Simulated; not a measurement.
Results of revPBE (plane waves, PAW) for rock-salt SrSe.

Run with plane-wave cutoff 520 eV, 10×10×10 k mesh, Fermi–Dirac smearing 0.01 eV, scalar-relativistic PAW data made under PBE.

Results at a series of volumes:

| V (Å³/atom) | E − E_lowest (meV/atom) | P (GPa) |
|---|---|---|
| 30.229 | 15.12 | 2.658 |
| 30.873 | 6.45 | 1.674 |
| 31.516 | 1.54 | 0.789 |
| 32.159 | 0.00 | -0.007 |
| 32.802 | 1.49 | -0.724 |
| 33.445 | 5.72 | -1.370 |
| 34.089 | 12.41 | -1.952 |

Estimate the bulk modulus from the pressures at 31.516 and 32.802 Å³/atom, and compare it with a fit to all energies.

B = −V dP/dV. Between V = 31.516 and 32.802 Å³/atom, dP/dV = (-0.724 − (0.789))/(32.802 − 31.516) = -1.18 GPa per Å³/atom; at the midpoint 32.159 Å³/atom this gives B ≈ 37.8 GPa. The third-order Birch–Murnaghan fit gives V0 = 32.153 Å³/atom, B0 = 37.8 GPa, B′ = 4.2, which lies within 1 % of that estimate.

Measured, for comparison: equilibrium volume per atom 30.28 Å³/atom (room temperature, not corrected to a static lattice; as tabulated in Lucero et al. (2012), arXiv:1111.4515). Computed (rounded) less measured: equilibrium volume per atom +6.2 %.

Computed values are for the static lattice.
